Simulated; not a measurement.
# C₆H₁₄O: one molecule under many settings

Aim: run C₆H₁₄O under a spread of inputs, and see what each costs and gives.

Computed with an electronic-structure code, Gaussian basis. Level: the settings change from run to run.

## 1. The relaxed structure

The structure was relaxed beforehand with PBE0-D4 in a triple-zeta def2 set.

SMILES `CC(C)CC(C)O`, 21 atoms, charge 0, spin multiplicity 1.

Atoms are counted from 1 here; the program's logs count them from 0.

Bond lengths: C1–C2 1.522 Å, C1–H8 1.093 Å, C1–H9 1.093 Å, C1–H10 1.095 Å, C2–C3 1.522 Å, C2–C4 1.526 Å, C2–H11 1.095 Å, C3–H12 1.092 Å, C3–H13 1.096 Å, C3–H14 1.093 Å, C4–C5 1.516 Å, C4–H15 1.097 Å, C4–H16 1.097 Å, C5–C6 1.516 Å, C5–O7 1.420 Å, C5–H17 1.101 Å, C6–H18 1.093 Å, C6–H19 1.093 Å and more. Angles: C2–C1–H8 111.4°, C2–C1–H9 111.3°, C2–C1–H10 110.9°, H8–C1–H9 107.9°, H8–C1–H10 107.7°, H9–C1–H10 107.6°, C1–C2–C3 110.6°, C1–C2–C4 109.9°, C1–C2–H11 108.4°, C3–C2–C4 112.3°, C3–C2–H11 108.1°, C4–C2–H11 107.3°, C2–C3–H12 111.9°, C2–C3–H13 110.9°, C2–C3–H14 110.8°, H12–C3–H13 108.0°, H12–C3–H14 107.4°, H13–C3–H14 107.6° and more.

## 2. wB97X-V/STO-3G

This run has the search for lower states set to light.

Contents of in.yaml:

```yaml
crystal:
  periodic: [false, false, false]
  atoms:
    - {symbol: C, position_ang: [0.504190, -2.388537, -0.508701]}
    - {symbol: C, position_ang: [0.758679, -0.921959, -0.193176]}
    - {symbol: C, position_ang: [1.512848, -0.251136, -1.332064]}
    - {symbol: C, position_ang: [-0.560176, -0.221812, 0.120834]}
    - {symbol: C, position_ang: [-0.440613, 1.226452, 0.551601]}
    - {symbol: C, position_ang: [-1.793217, 1.829911, 0.876226]}
    - {symbol: O, position_ang: [0.418420, 1.256178, 1.682426]}
    - {symbol: H, position_ang: [-0.013327, -2.889046, 0.314031]}
    - {symbol: H, position_ang: [1.439948, -2.923101, -0.691261]}
    - {symbol: H, position_ang: [-0.116964, -2.492854, -1.404778]}
    - {symbol: H, position_ang: [1.380801, -0.865131, 0.706265]}
    - {symbol: H, position_ang: [1.793022, 0.775371, -1.087047]}
    - {symbol: H, position_ang: [0.905450, -0.228008, -2.243512]}
    - {symbol: H, position_ang: [2.432293, -0.795486, -1.562303]}
    - {symbol: H, position_ang: [-1.211886, -0.264544, -0.760817]}
    - {symbol: H, position_ang: [-1.074077, -0.769043, 0.920124]}
    - {symbol: H, position_ang: [0.013632, 1.805593, -0.266545]}
    - {symbol: H, position_ang: [-2.271791, 1.274649, 1.686913]}
    - {symbol: H, position_ang: [-2.450612, 1.807338, 0.003399]}
    - {symbol: H, position_ang: [-1.693927, 2.874282, 1.187875]}
    - {symbol: H, position_ang: [0.467327, 2.160862, 2.000491]}
basis:
  gaussian: {orbitals: STO-3G}
hamiltonian: {xc: {name: wB97X-V}}
scf: {lower_state_search: light}
output: {forces: true}
```

Launch:

```
dft run in.yaml --threads 2 --pin off --events-out ev --progress --plain --max-ram 32768MiB --backend cpu
```

The program printed (excerpt; [...] marks lines left out):

```text
Functional definition: wB97X-V
  name "wB97X-V"
  cite "Mardirossian & Head-Gordon, Phys. Chem. Chem. Phys. 16, 9904 (2014) doi:10.1039/C3CP54374A"
  cite "Becke, J. Chem. Phys. 107, 8554 (1997) doi:10.1063/1.475007"
  cite "Vydrov & Van Voorhis, J. Chem. Phys. 133, 244103 (2010) doi:10.1063/1.3521275"
[...]
      + integral(e_c_pw_opposite_spin*poly(b97_u_opposite, cos0, cos1)) + vv10(b, c)
706 factors; integrals over basis functions are off by at most 4.3e-5 eV
280 factors; integrals over basis functions are off by at most 1.9e-6 eV
[...]
mean field -8391.43642693 eV, -308.3796007699 hartree, gradient 1.8e-5 eV, S^2 0.000000; 0 other end points of the search recorded, 0 dependent functions left out
[...]
reference -8391.43642540 eV, -308.3796007134 hartree; 29, 29 occupied and 20, 20 virtual orbitals, 706 factors
Total energy: -8391.43642540 eV, -308.3796007134 hartree
Atom 0 at     0.504190    -2.388537    -0.508701 Å, force    -0.221182    -0.977253    -0.296672 eV/Å
Atom 1 at     0.758679    -0.921959    -0.193176 Å, force     0.502539     0.155354     0.668518 eV/Å
Atom 2 at     1.512848    -0.251136    -1.332064 Å, force     0.425177     0.381697    -0.854122 eV/Å
Atom 3 at    -0.560176    -0.221812     0.120834 Å, force    -1.185550    -0.854160    -0.273407 eV/Å
Atom 4 at    -0.440613     1.226452     0.551601 Å, force     0.745033     1.257710    -0.369343 eV/Å
Atom 5 at    -1.793217     1.829911     0.876226 Å, force    -1.348730     0.527631     0.081229 eV/Å
Atom 6 at     0.418420     1.256178     1.682426 Å, force     1.363456    -4.148727     0.684396 eV/Å
Atom 7 at    -0.013327    -2.889046     0.314031 Å, force    -0.103129    -0.049387     0.208547 eV/Å
Atom 8 at     1.439948    -2.923101    -0.691261 Å, force     0.237989    -0.066050    -0.023310 eV/Å
Atom 9 at    -0.116964    -2.492854    -1.404778 Å, force    -0.102345     0.026918    -0.142123 eV/Å
Atom 10 at     1.380801    -0.865131     0.706265 Å, force     0.216835     0.035418     0.308766 eV/Å
Atom 11 at     1.793022     0.775371    -1.087047 Å, force     0.024292     0.220577     0.117968 eV/Å
Atom 12 at     0.905450    -0.228008    -2.243512 Å, force    -0.120677     0.000378    -0.115119 eV/Å
Atom 13 at     2.432293    -0.795486    -1.562303 Å, force     0.188056    -0.161528    -0.007497 eV/Å
Atom 14 at    -1.211886    -0.264544    -0.760817 Å, force    -0.114137    -0.015919    -0.168238 eV/Å
Atom 15 at    -1.074077    -0.769043     0.920124 Å, force    -0.055484    -0.160957     0.144376 eV/Å
Atom 16 at     0.013632     1.805593    -0.266545 Å, force     0.031930     0.325512    -0.618417 eV/Å
Atom 17 at    -2.271791     1.274649     1.686913 Å, force    -0.121773    -0.114952     0.160360 eV/Å
Atom 18 at    -2.450612     1.807338     0.003399 Å, force    -0.169213    -0.038340    -0.170849 eV/Å
Atom 19 at    -1.693927     2.874282     1.187875 Å, force     0.068541     0.190675     0.076110 eV/Å
Atom 20 at     0.467327     2.160862     2.000491 Å, force    -0.261631     3.465404     0.588828 eV/Å
Dipole moment:    -0.125084     0.217889    -0.075385 e Å
```

Run time: 7.5 s. Hardware: 2 threads of AMD EPYC 7R13, shared host.

Largest force 4.420 eV/Å, dipole 1.26 D.

## 3. HF/cc-pVTZ-DK

Options: charge +1, multiplicity 2, restricted open-shell orbitals, finite nuclei.

in.yaml: that of step 2 with these lines changed.

```diff
@@ -25,5 +25,6 @@
 basis:
-  gaussian: {orbitals: STO-3G}
-hamiltonian: {xc: {name: wB97X-V}}
-scf: {lower_state_search: light}
+  gaussian: {orbitals: cc-pVTZ-DK, nuclear_model: gaussian}
+total_charge: 1
+magnetization: {spin_polarized: false, initial_magnetization: 1}
+hamiltonian: {xc: {name: HF}}
 output: {forces: true}
```

Launch:

```
dft run in.yaml --threads 2 --pin off --events-out ev --progress --plain --max-ram 32768MiB --backend cuda --devices 0, --max-vram 18GiB
```

The program printed (excerpt; [...] marks lines left out):

```text
Functional definition: HF
  name "HF"
  cite "Fock, Z. Phys. 61, 126 (1930) doi:10.1007/BF01340294"
  parent pbe
[...]
2357 factors; their error is unknown
[...]
mean field -8439.13632040 eV, -310.1325395225 hartree, gradient 7.6e-5 eV, S^2 0.750000; 0 other end points of the search recorded, 0 dependent functions left out
[...]
reference -8439.13632040 eV, -310.1325395225 hartree; 29, 28 occupied and 377, 378 virtual orbitals, 2357 factors
Total energy: -8439.13632040 eV, -310.1325395225 hartree
Relativity: scalar
Atom 0 at     0.504190    -2.388537    -0.508701 Å, force    -0.156932    -0.550354    -0.022169 eV/Å
Atom 1 at     0.758679    -0.921959    -0.193176 Å, force     0.392670    -0.004449     0.194767 eV/Å
Atom 2 at     1.512848    -0.251136    -1.332064 Å, force     0.211867     0.140766    -0.424899 eV/Å
[...]
Atom 11 at     1.793022     0.775371    -1.087047 Å, force     0.064785    -0.219686    -0.176359 eV/Å
Atom 12 at     0.905450    -0.228008    -2.243512 Å, force     0.226533     0.008873     0.283490 eV/Å
Atom 13 at     2.432293    -0.795486    -1.562303 Å, force    -0.334715     0.251820     0.110019 eV/Å
Atom 14 at    -1.211886    -0.264544    -0.760817 Å, force     0.227164     0.211983     0.432062 eV/Å
Atom 15 at    -1.074077    -0.769043     0.920124 Å, force     0.098014     0.202319    -0.320369 eV/Å
Atom 16 at     0.013632     1.805593    -0.266545 Å, force     0.402970     0.072004     0.982160 eV/Å
Atom 17 at    -2.271791     1.274649     1.686913 Å, force     0.077103     0.185878    -0.343286 eV/Å
Atom 18 at    -2.450612     1.807338     0.003399 Å, force     0.572170    -0.138430     0.245278 eV/Å
Atom 19 at    -1.693927     2.874282     1.187875 Å, force    -0.141712    -0.254624    -0.117312 eV/Å
Atom 20 at     0.467327     2.160862     2.000491 Å, force     0.314654     0.312814     0.467603 eV/Å
Dipole moment:    -0.214499     1.237862     0.763567 e Å
```

It took 19 s on 1 × H100 (card shared with other runs) with 2 threads of AMD EPYC 7R13, shared host; peak host memory 1 GiB.

Largest force 3.613 eV/Å.

## 4. r2SCANh/6-31G

Set apart from the defaults: unrestricted orbitals.

in.yaml: that of step 3 with these lines changed.

```diff
@@ -25,6 +25,4 @@
 basis:
-  gaussian: {orbitals: cc-pVTZ-DK, nuclear_model: gaussian}
-total_charge: 1
-magnetization: {spin_polarized: false, initial_magnetization: 1}
-hamiltonian: {xc: {name: HF}}
-output: {forces: true}
+  gaussian: {orbitals: 6-31G}
+magnetization: {spin_polarized: true, initial_magnetization: 0}
+hamiltonian: {xc: {name: r2SCANh}}
```

Launch:

```
dft run in.yaml --threads 2 --pin off --events-out ev --progress --plain --max-ram 32768MiB --backend cpu
```

The program printed (excerpt; [...] marks lines left out):

```text
Functional definition: r2SCANh
  name "r2SCANh"
  cite "Bursch, Neugebauer, Ehlert & Grimme, J. Chem. Phys. 156, 134105 (2022) doi:10.1063/5.0086040"
  cite "Furness, Kaplan, Ning, Perdew & Sun, J. Phys. Chem. Lett. 11, 8208 (2020) doi:10.1021/acs.jpclett.0c02405"
  cite "Furness, Kaplan, Ning, Perdew & Sun, J. Phys. Chem. Lett. 11, 9248 (2020) doi:10.1021/acs.jpclett.0c03077"
  parent r2scan
[...]
1285 factors; integrals over basis functions are off by at most 2.4e-4 eV
[...]
mean field -8489.94291189 eV, -311.9996473220 hartree, gradient 1.3e-5 eV, S^2 0.000000; 0 other end points of the search recorded, 0 dependent functions left out
reference -8489.94292068 eV, -311.9996476450 hartree; 29, 29 occupied and 62, 62 virtual orbitals, 1285 factors
Total energy: -8489.94292068 eV, -311.9996476450 hartree
```

Wall time 8.1 s (2 threads of AMD EPYC 7R13, shared host).

⟨S²⟩ 0.000.

## 5. PBE0-DH/def2-mTZVP

Set apart from the defaults: charge +1, multiplicity 2, atoms shaken by 0.08 Å.

Contents of in.yaml:

```yaml
crystal:
  periodic: [false, false, false]
  atoms:
    - {symbol: C, position_ang: [0.536233, -2.292877, -0.592510]}
    - {symbol: C, position_ang: [0.650566, -0.924900, -0.242917]}
    - {symbol: C, position_ang: [1.391658, -0.203263, -1.387248]}
    - {symbol: C, position_ang: [-0.414756, -0.087691, 0.136441]}
    - {symbol: C, position_ang: [-0.379060, 1.143866, 0.508792]}
    - {symbol: C, position_ang: [-1.782780, 1.845856, 0.910279]}
    - {symbol: O, position_ang: [0.428563, 1.378594, 1.654265]}
    - {symbol: H, position_ang: [0.023141, -2.932778, 0.351570]}
    - {symbol: H, position_ang: [1.522274, -2.994785, -0.547559]}
    - {symbol: H, position_ang: [-0.219838, -2.450832, -1.528833]}
    - {symbol: H, position_ang: [1.495214, -0.901000, 0.709845]}
    - {symbol: H, position_ang: [1.610641, 0.878190, -1.200025]}
    - {symbol: H, position_ang: [0.898992, -0.150883, -2.102164]}
    - {symbol: H, position_ang: [2.570148, -0.793326, -1.400758]}
    - {symbol: H, position_ang: [-1.179998, -0.274980, -0.798284]}
    - {symbol: H, position_ang: [-1.035166, -0.686689, 1.013908]}
    - {symbol: H, position_ang: [0.092536, 1.714067, -0.258518]}
    - {symbol: H, position_ang: [-2.333744, 1.322930, 1.704473]}
    - {symbol: H, position_ang: [-2.650993, 1.732022, 0.000464]}
    - {symbol: H, position_ang: [-1.781641, 2.880471, 1.093133]}
    - {symbol: H, position_ang: [0.452459, 2.141859, 1.909122]}
basis:
  gaussian: {orbitals: def2-mTZVP}
total_charge: 1
magnetization: {spin_polarized: true, initial_magnetization: 1}
hamiltonian: {xc: {name: PBE0-DH}}
```

Launched as before.

The program printed (excerpt; [...] marks lines left out):

```text
Functional definition: PBE0-DH
  name "PBE0-DH"
  cite "Brémond & Adamo, J. Chem. Phys. 135, 024106 (2011) doi:10.1063/1.3604569"
  cite "Perdew, Burke & Ernzerhof, Phys. Rev. Lett. 77, 3865 (1996) doi:10.1103/PhysRevLett.77.3865"
[...]
1772 factors; integrals over basis functions are off by at most 1.1e-3 eV
[...]
mean field -8468.03341423 eV, -311.1944881336 hartree, gradient 5.6e-6 eV, S^2 0.758222; 6 other end points of the search recorded, 0 dependent functions left out
7 core orbitals not correlated: weight in the atoms' cores, before any rotation towards them, 1.000 or more for the frozen orbitals, at most 0.000 for the correlated occupied ones
reference -8468.03343799 eV, -311.1944890069 hartree; 22, 21 occupied and 151, 152 virtual orbitals, 1772 factors
second order -35.82035027 eV of doubles, -0.00000000 eV of singles
Total energy: -8472.51098177 eV, -311.3590357060 hartree
```

Wall time 42 s (2 threads of AMD EPYC 7R13, shared host).

⟨S²⟩ 0.758.

## 6. BHLYP/def2-SVP

This run has D3(BJ) with three-body dispersion.

Contents of in.yaml:

```yaml
crystal:
  periodic: [false, false, false]
  atoms:
    - {symbol: C, position_ang: [0.504190, -2.388537, -0.508701]}
    - {symbol: C, position_ang: [0.758679, -0.921959, -0.193176]}
    - {symbol: C, position_ang: [1.512848, -0.251136, -1.332064]}
    - {symbol: C, position_ang: [-0.560176, -0.221812, 0.120834]}
    - {symbol: C, position_ang: [-0.440613, 1.226452, 0.551601]}
    - {symbol: C, position_ang: [-1.793217, 1.829911, 0.876226]}
    - {symbol: O, position_ang: [0.418420, 1.256178, 1.682426]}
    - {symbol: H, position_ang: [-0.013327, -2.889046, 0.314031]}
    - {symbol: H, position_ang: [1.439948, -2.923101, -0.691261]}
    - {symbol: H, position_ang: [-0.116964, -2.492854, -1.404778]}
    - {symbol: H, position_ang: [1.380801, -0.865131, 0.706265]}
    - {symbol: H, position_ang: [1.793022, 0.775371, -1.087047]}
    - {symbol: H, position_ang: [0.905450, -0.228008, -2.243512]}
    - {symbol: H, position_ang: [2.432293, -0.795486, -1.562303]}
    - {symbol: H, position_ang: [-1.211886, -0.264544, -0.760817]}
    - {symbol: H, position_ang: [-1.074077, -0.769043, 0.920124]}
    - {symbol: H, position_ang: [0.013632, 1.805593, -0.266545]}
    - {symbol: H, position_ang: [-2.271791, 1.274649, 1.686913]}
    - {symbol: H, position_ang: [-2.450612, 1.807338, 0.003399]}
    - {symbol: H, position_ang: [-1.693927, 2.874282, 1.187875]}
    - {symbol: H, position_ang: [0.467327, 2.160862, 2.000491]}
basis:
  gaussian: {orbitals: def2-SVP}
hamiltonian: {xc: {name: BHLYP}, dispersion: d3bjatm}
```

Launched as before.

The program printed:

```text
Functional definition: BHLYP
  name "BHLYP"
  cite "Becke, J. Chem. Phys. 98, 1372 (1993) doi:10.1063/1.464304"
  cite "Becke, Phys. Rev. A 38, 3098 (1988) doi:10.1103/PhysRevA.38.3098"
  cite "Lee, Yang & Parr, Phys. Rev. B 37, 785 (1988) doi:10.1103/PhysRevB.37.785"
  parameter a = 0.5
  exchange = (1 - a)*b88_x + a*exact_x
  correlation = lyp_c
1999 factors; their error is unknown
mean field evaluation 1: about -8477.9737 eV, gradient 6.0e1 eV
mean field evaluation 2: about -8480.3812 eV, gradient 5.2e1 eV
mean field evaluation 4: about -8486.4169 eV, gradient 2.4e0 eV
mean field evaluation 8: about -8486.4281 eV, gradient 1.1e-1 eV
mean field evaluation 16: about -8486.4570 eV, gradient 1.7e-4 eV
mean field -8486.45696281 eV, -311.8715410560 hartree, gradient 5.7e-5 eV, S^2 0.000000; 0 other end points of the search recorded, 0 dependent functions left out
reference -8486.45715095 eV, -311.8715479702 hartree; 29, 29 occupied and 139, 139 virtual orbitals, 1999 factors
Total energy: -8487.03883746 eV, -311.8929245552 hartree
```

Wall time 4.6 s (2 threads of AMD EPYC 7R13, shared host).

## 7. PBE0-DH/aug-cc-pVDZ

This run has charge +1, multiplicity 2, a grid of angular degree 23, the search for lower states set to light.

in.yaml: that of step 6 with these lines changed.

```diff
@@ -25,3 +25,7 @@
 basis:
-  gaussian: {orbitals: def2-SVP}
-hamiltonian: {xc: {name: BHLYP}, dispersion: d3bjatm}
+  gaussian: {orbitals: aug-cc-pVDZ, final_grid: {core_spheres: 8, valence_spheres: 7, degree: 23}}
+total_charge: 1
+magnetization: {spin_polarized: true, initial_magnetization: 1}
+hamiltonian: {xc: {name: PBE0-DH}}
+scf: {lower_state_search: light}
+output: {forces: true}
```

Launch:

```
dft run in.yaml --threads 2 --pin off --events-out ev --progress --plain --max-ram 32768MiB --backend cuda --devices 0, --max-vram 18GiB
```

The program printed (excerpt; [...] marks lines left out):

```text
Functional definition: PBE0-DH
  name "PBE0-DH"
  cite "Brémond & Adamo, J. Chem. Phys. 135, 024106 (2011) doi:10.1063/1.3604569"
  cite "Perdew, Burke & Ernzerhof, Phys. Rev. Lett. 77, 3865 (1996) doi:10.1103/PhysRevLett.77.3865"
[...]
2821 factors; integrals over basis functions are off by at most 7.4e-4 eV
[...]
mean field -8474.05338989 eV, -311.4157181588 hartree, gradient 7.8e-6 eV, S^2 0.758695; 8 other end points of the search recorded, 0 dependent functions left out
7 core orbitals not correlated: weight in the atoms' cores, before any rotation towards them, 1.000 or more for the frozen orbitals, at most 0.000 for the correlated occupied ones
reference -8474.05343165 eV, -311.4157196934 hartree; 22, 21 occupied and 258, 259 virtual orbitals, 2821 factors
second order -36.37617419 eV of doubles, -0.00000000 eV of singles
[...]
Atom 11 at     1.793022     0.775371    -1.087047 Å, force     0.094149     0.250704    -0.000768 eV/Å
Atom 12 at     0.905450    -0.228008    -2.243512 Å, force     0.002055     0.004493    -0.069356 eV/Å
Atom 13 at     2.432293    -0.795486    -1.562303 Å, force     0.005837    -0.018533     0.037262 eV/Å
Atom 14 at    -1.211886    -0.264544    -0.760817 Å, force     0.030711     0.128347    -0.014674 eV/Å
Atom 15 at    -1.074077    -0.769043     0.920124 Å, force     0.018855    -0.005096     0.111472 eV/Å
Atom 16 at     0.013632     1.805593    -0.266545 Å, force     0.381726     0.697983    -0.202219 eV/Å
Atom 17 at    -2.271791     1.274649     1.686913 Å, force     0.199488    -0.175214     0.011971 eV/Å
Atom 18 at    -2.450612     1.807338     0.003399 Å, force     0.312305    -0.107592    -0.206646 eV/Å
Atom 19 at    -1.693927     2.874282     1.187875 Å, force    -0.075581     0.084132    -0.004836 eV/Å
Atom 20 at     0.467327     2.160862     2.000491 Å, force     0.135346     0.730839     0.473385 eV/Å
Dipole moment:    -0.353023     1.021970     0.458888 e Å
```

It took 17 s on 1 × H100 (card shared with other runs) with 2 threads of AMD EPYC 7R13, shared host; peak host memory 2.3 GiB.

Largest force 3.264 eV/Å, ⟨S²⟩ 0.759.

## 8. B3LYP/aug-cc-pVTZ

Options: density fitting with def2-universal-jkfit, D4 dispersion.

in.yaml: that of step 7 with these lines changed.

```diff
@@ -25,7 +25,4 @@
 basis:
-  gaussian: {orbitals: aug-cc-pVDZ, final_grid: {core_spheres: 8, valence_spheres: 7, degree: 23}}
-total_charge: 1
-magnetization: {spin_polarized: true, initial_magnetization: 1}
-hamiltonian: {xc: {name: PBE0-DH}}
-scf: {lower_state_search: light}
+  gaussian: {orbitals: aug-cc-pVTZ, fitting: {mean_field: def2-universal-jkfit}}
+hamiltonian: {xc: {name: B3LYP}, dispersion: d4}
 output: {forces: true}
```

The command is unchanged.

The program printed (excerpt; [...] marks lines left out):

```text
Functional definition: B3LYP
  name "B3LYP"
  cite "Stephens, Devlin, Chabalowski & Frisch, J. Phys. Chem. 98, 11623 (1994) doi:10.1021/j100096a001"
  cite "Becke, Phys. Rev. A 38, 3098 (1988) doi:10.1103/PhysRevA.38.3098"
  cite "Lee, Yang & Parr, Phys. Rev. B 37, 785 (1988) doi:10.1103/PhysRevB.37.785"
  cite "Vosko, Wilk & Nusair, Can. J. Phys. 58, 1200 (1980) doi:10.1139/p80-159"
[...]
779 factors; integrals over basis functions are off by at most 9.3e-1 eV
[...]
mean field -8501.53839113 eV, -312.4257733242 hartree, gradient 3.3e-5 eV, S^2 0.000000; 0 other end points of the search recorded, 0 dependent functions left out
[...]
reference -8501.53877928 eV, -312.4257875885 hartree; 29, 29 occupied and 615, 615 virtual orbitals, 779 factors
Total energy: -8502.22975663 eV, -312.4511805380 hartree
[...]
Atom 11 at     1.793022     0.775371    -1.087047 Å, force    -0.007655    -0.064839    -0.034118 eV/Å
Atom 12 at     0.905450    -0.228008    -2.243512 Å, force     0.039788     0.005618     0.043077 eV/Å
Atom 13 at     2.432293    -0.795486    -1.562303 Å, force    -0.047532     0.037936     0.006411 eV/Å
Atom 14 at    -1.211886    -0.264544    -0.760817 Å, force     0.036954    -0.000140     0.058244 eV/Å
Atom 15 at    -1.074077    -0.769043     0.920124 Å, force     0.026068     0.031960    -0.058036 eV/Å
Atom 16 at     0.013632     1.805593    -0.266545 Å, force    -0.029003    -0.035110     0.082526 eV/Å
Atom 17 at    -2.271791     1.274649     1.686913 Å, force     0.015529     0.039276    -0.047700 eV/Å
Atom 18 at    -2.450612     1.807338     0.003399 Å, force     0.034350     0.003747     0.049027 eV/Å
Atom 19 at    -1.693927     2.874282     1.187875 Å, force    -0.012146    -0.053098    -0.011716 eV/Å
Atom 20 at     0.467327     2.160862     2.000491 Å, force     0.056490     0.044308     0.080480 eV/Å
Dipole moment:    -0.140328     0.255130    -0.088239 e Å
```

It took 7 s on 1 × H100 (card shared with other runs) with 2 threads of AMD EPYC 7R13, shared host; peak host memory 1.2 GiB.

Largest force 0.405 eV/Å, dipole 1.46 D.

[end of part 1 of 2]
